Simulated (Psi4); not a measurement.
# A workflow on OF2 (oxygen difluoride)

We compute a structure relaxation (B97-3c/def2-mTZVP), then the harmonic vibrations, then the energy (MP2-F12/cc-pVDZ-F12) of OF2 (oxygen difluoride). 

Program for the calculation: Psi4 1.11.

**Experimental background.**

NIST CCCBDB quotes, for the gas: dipole moment 0.3 D.

How close the calculation comes is told below.

## (1) The structure to begin with

OF2: 3 atoms, total charge 0, spin state singlet. As SMILES, `FOF`. The coordinates come from a GFN2-xTB relaxation. The run starts from this shape.

Bond lengths: F1–O2 1.366 Å, O2–F3 1.366 Å. Angles: F1–O2–F3 106.0°.

## (2) A geometry optimisation at B97-3c/def2-mTZVP (density fitting) (run 1)

input.in reads:

```
memory 1600 MB

molecule mol {
  0 1
  F      0.956190    -0.330530     0.490900
  O      0.000730     0.544900     0.060070
  F     -0.956920    -0.214370    -0.550970
}

set geom_maxiter 60

e, wfn = optimize("b97-3c", return_wfn=True)
```

On the command line:

```sh
$ psi4 -n 1 input.in input.out
```

input.out:

```text
[...]
  Running in cs symmetry.
[...]
  Nuclear repulsion =   75.433387251189458
[...]
  Multiplicity = 1
[...]
  Nalpha       = 13
  Nbeta        = 13
[...]
    Number of basis functions: 62
[...]
   @DF-RKS iter   1:  -274.55269168568452   -1.97849e-01   6.59873e-03 ADIIS/DIIS
[...]
   @DF-RKS iter   8:  -274.58418815297767   -5.68434e-13   1.31909e-09 DIIS
[...]
  @DF-RKS Final Energy:  -274.58418815297767
   => Energetics <=
    Nuclear Repulsion Energy =             72.8169725341400351
    One-Electron Energy =                -526.4581336977971660
    Two-Electron Energy =                 208.1524467857963145
    DFT Exchange-Correlation Energy =     -29.0908786096077669
    Empirical Dispersion Energy =          -0.0045951655090857
    VV10 Nonlocal Energy =                  0.0000000000000000
    Total Energy =                       -274.5841881529776742
[...]
  -Total Gradient:
     Atom            X                  Y                   Z
    ------   -----------------  -----------------  -----------------
       1       -0.000132454838     0.000058962125     0.000000000000
       2        0.000026942645    -0.000306372691     0.000000000000
       3        0.000092608869     0.000013480990     0.000000000000
[...]
    Final optimized geometry and variables:
    Molecular point group: cs
    Full point group: Cs
    Geometry (in Angstrom), charge = 0, multiplicity = 1:
    F            1.109000189579    -0.315615504405     0.000000000000
    O            0.032613500700     0.606688885102     0.000000000000
    F           -1.136457768760    -0.195160945317     0.000000000000
    Psi4 run time: 0:00:05.74
[...]
```

Standard output:

```text
Optimizer: Optimization complete!
```

Run time: 6.6 s. Hardware: 1 thread of AMD EPYC 9R45 (Zen 5), shared host; peak memory 0.34 GiB.

Steps, from the record of the run:

| step | energy from the first frame kept (eV) | largest force (eV/Å) |
| --- | --- | --- |
| 0 | 0.0000 | 2.4605 |
| 1 | -0.0913 | 0.5817 |
| 2 | -0.0973 | 0.0767 |
| 3 | -0.0974 | 0.0158 |

After the run. Bond lengths: F1–O2 1.417 Å, O2–F3 1.418 Å. Angles: F1–O2–F3 105.0°.

## (3) Vibrational wavenumbers at B97-3c/def2-mTZVP (density fitting) (run 2)

run.py reads:

```python
import psi4

psi4.set_memory(1600000000)
psi4.set_num_threads(1)
psi4.core.set_output_file('psi4.out', False)

geom = psi4.geometry("""
F      0.985717    -0.344486     0.505648
O      0.000563     0.573606     0.063121
F     -0.986306    -0.224582    -0.568287
units angstrom
""")

options = {'t': 600.0, 'rotational_symmetry_number': 2}
psi4.set_options(options)

result, w = psi4.frequencies("b97-3c", return_wfn=True)
print('E =', round(result, 9))
print('wavenumbers / cm^-1:', w.frequencies().np.round(1))
for k in ('ZPVE', 'ENTHALPY', 'GIBBS FREE ENERGY'):
    print(f'{k}: {psi4.variable(k):.8f} Eh')
for k, v in sorted(psi4.core.scalar_variables().items()):
    print(f'{k:45s} {v:18.10f}')
```

On the command line:

```sh
$ python run.py
```

psi4.out:

```text
[...]
  Running in cs symmetry.
[...]
  Nuclear repulsion =   72.816993871934059
[...]
  Multiplicity = 1
[...]
  Nalpha       = 13
  Nbeta        = 13
[...]
    Number of basis functions: 62
[...]
   @DF-RKS iter   1:  -274.55649712842876   -3.19738e-01   6.53873e-03 DIIS/ADIIS
[...]
  Running in c1 symmetry.
[...]
   @DF-RKS iter  10:  -274.58418815276070   -7.95808e-13   8.66498e-09 DIIS
[...]
  @DF-RKS Final Energy:  -274.58418815276070
   => Energetics <=
    Nuclear Repulsion Energy =             72.8169865744187206
    One-Electron Energy =                -526.4581607611723939
    Two-Electron Energy =                 208.1524599662961919
    DFT Exchange-Correlation Energy =     -29.0908787632271846
    Empirical Dispersion Energy =          -0.0045951690760509
    VV10 Nonlocal Energy =                  0.0000000000000000
    Total Energy =                       -274.5841881527607029
[...]
  -Total Gradient:
     Atom            X                  Y                   Z
    ------   -----------------  -----------------  -----------------
       1       -0.000132717694     0.000059150618    -0.000000016920
       2        0.000027190707    -0.000306536786     0.000000236464
       3        0.000092621676     0.000013456923    -0.000000031510
[...]
  ==> Harmonic Vibrational Analysis <==
[...]
  Freq [cm^-1]                 455.7359            807.5225            976.2304
[...]
  IR activ [km/mol]             0.4733             132.9565            10.7153
[...]
  Total E_0, Enthalpy at 0 [K]                                                         -274.57908622 [Eh]
[...]
  Total H, Enthalpy at  600.00 [K]                                                     -274.56934489 [Eh]
[...]
  Total G, Gibbs energy at  600.00 [K]                                                 -274.63358754 [Eh]
[...]
```

Standard output:

```text
Warning: used thermodynamics relations inappropriate for low-frequency modes: ['455.7359']
E = -274.584188153
wavenumbers / cm^-1: [455.7 807.5 976.2]
ZPVE: 0.00510193 Eh
ENTHALPY: -274.56934489 Eh
GIBBS FREE ENERGY: -274.63358754 Eh
B973C DISPERSION CORRECTION ENERGY                 -0.0012864151
CURRENT ENERGY                                   -274.5841881526
CURRENT REFERENCE ENERGY                         -274.5841881526
DD SOLVATION ENERGY                                 0.0000000000
DFT FUNCTIONAL TOTAL ENERGY                      -274.5795929811
DFT TOTAL ENERGY                                 -274.5841881526
DFT VV10 ENERGY                                     0.0000000000
DFT XC ENERGY                                     -29.0908790259
DISPERSION CORRECTION ENERGY                       -0.0012864151
ENTHALPY                                         -274.5693448872
ENTHALPY CORRECTION                                 0.0148432654
FINDIF NUMBER                                      11.0000000000
GIBBS FREE ENERGY                                -274.6335875430
GIBBS FREE ENERGY CORRECTION                       -0.0493993904
GRID ELECTRONS ALPHA                               13.0000071721
GRID ELECTRONS BETA                                13.0000071721
GRID ELECTRONS TOTAL                               26.0000143441
NUCLEAR REPULSION ENERGY                           72.8169938719
ONE-ELECTRON ENERGY                              -526.4581751756
PCM POLARIZATION ENERGY                             0.0000000000
PE ENERGY                                           0.0000000000
SCF ITERATION ENERGY                             -274.5841881526
SCF ITERATIONS                                     11.0000000000
SCF TOTAL ENERGY                                 -274.5841881526
THERMAL ENERGY                                   -274.5712449735
THERMAL ENERGY CORRECTION                           0.0129431791
TWO-ELECTRON ENERGY                               208.1524673485
ZERO K ENTHALPY                                  -274.5790862219
ZPVE                                                0.0051019307
```

It took 15 s on 1 thread of AMD EPYC 9R45 (Zen 5), shared host; peak memory 0.34 GiB.

## (4) A single-point energy at MP2-F12/cc-pVDZ-F12 (density fitting, density fitting for correlation) (run 3)

calc.in reads:

```
memory 1.6 GB

molecule geom {
  0 1
  F
  O 1 R2
  F 2 R3 1 A3

  R2 = 1.417481
  R3 = 1.417636
  A3 = 104.96262
}

set {
  freeze_core true
}

e_tot, wfn = energy("mp2-f12/cc-pVDZ-F12", return_wfn=True)
```

On the command line:

```sh
$ psi4 calc.in calc.out -n 1
```

calc.out:

```text
[...]
  Running in cs symmetry.
[...]
  Nuclear repulsion =   72.816974444284838
[...]
  Multiplicity = 1
[...]
  Nalpha       = 13
  Nbeta        = 13
[...]
    Number of basis functions: 90
[...]
   @DF-RHF iter   1:  -273.46986169412310   -8.44040e-01   6.88934e-03 ADIIS/DIIS
[...]
   @DF-RHF iter  13:  -273.55203527574918   -1.25056e-12   6.06961e-09 DIIS
[...]
    Orbital Energies [Eh]
    ---------------------
    Doubly Occupied:
       1Ap   -26.405832     2Ap   -26.405801     3Ap   -20.828627
       4Ap    -1.747013     5Ap    -1.637757     6Ap    -1.291381
       1App   -0.816534     7Ap    -0.798100     8Ap    -0.797254
       2App   -0.723880     9Ap    -0.682115    10Ap    -0.653819
       3App   -0.586106
[...]
  @DF-RHF Final Energy:  -273.55203527574918
   => Energetics <=
    Nuclear Repulsion Energy =             72.8169744442848383
    One-Electron Energy =                -525.9895787774956943
    Two-Electron Energy =                 179.6205690574616938
    Total Energy =                       -273.5520352757491764
[...]
 Multipole Moments:
 ------------------------------------------------------------------------------------
     Multipole            Electronic (a.u.)      Nuclear  (a.u.)        Total (a.u.)
 ------------------------------------------------------------------------------------
 L = 1.  Multiply by 2.5417464519 to convert [e a0] to [Debye]
 Dipole X            :          0.2501178           -0.3850645           -0.1349467
 Dipole Y            :          0.1922136           -0.2956264           -0.1034128
 Dipole Z            :          0.0000000            0.0000000            0.0000000
 Magnitude           :                                                    0.1700141
[...]
```

It took 11 s on 1 thread of AMD EPYC 9R45 (Zen 5), shared host; peak memory 1.4 GiB.

## (5) What came out

| quantity | value |
| --- | --- |
| run 1, B97-3c/def2-mTZVP: total energy at the end | -274.58419 Eh |
| run 1, B97-3c/def2-mTZVP: dipole moment | 0.27 D |
| run 1, B97-3c/def2-mTZVP: HOMO energy | -7.71 eV |
| run 1, B97-3c/def2-mTZVP: LUMO energy | -4.41 eV |
| run 1, B97-3c/def2-mTZVP: HOMO–LUMO gap | 3.30 eV |
| run 2, B97-3c/def2-mTZVP: lowest harmonic wavenumber | 456 cm⁻¹ |
| run 2, B97-3c/def2-mTZVP: highest harmonic wavenumber | 976 cm⁻¹ |
| run 2, B97-3c/def2-mTZVP: zero-point energy | 13.4 kJ/mol |
| run 2, B97-3c/def2-mTZVP: ideal-gas entropy at 600 K (symmetry number 2 as used) | 67.2 cal/(mol K) |
| run 3, MP2-F12/cc-pVDZ-F12: total energy | -274.43487 Eh |
| run 3, MP2-F12/cc-pVDZ-F12: HOMO energy (Hartree–Fock orbitals) | -15.95 eV |
| run 3, MP2-F12/cc-pVDZ-F12: LUMO energy (Hartree–Fock orbitals) | 2.17 eV |
| run 3, MP2-F12/cc-pVDZ-F12: HOMO–LUMO gap (Hartree–Fock orbitals) | 18.12 eV |
| run 3, MP2-F12/cc-pVDZ-F12: correlation energy (3 core orbitals frozen) | -871.2 mEh |

What this shows: The optimisation (run 1, B97-3c/def2-mTZVP) took 4 steps and changed the energy by -0.097 eV. At B97-3c/def2-mTZVP: Experiment gives 0.30 D for the dipole moment (NIST CCCBDB), so the computed value is 0.03 D (10 %) too low. All 3 modes (run 2, B97-3c/def2-mTZVP) are real, so the shape is a minimum at this level.
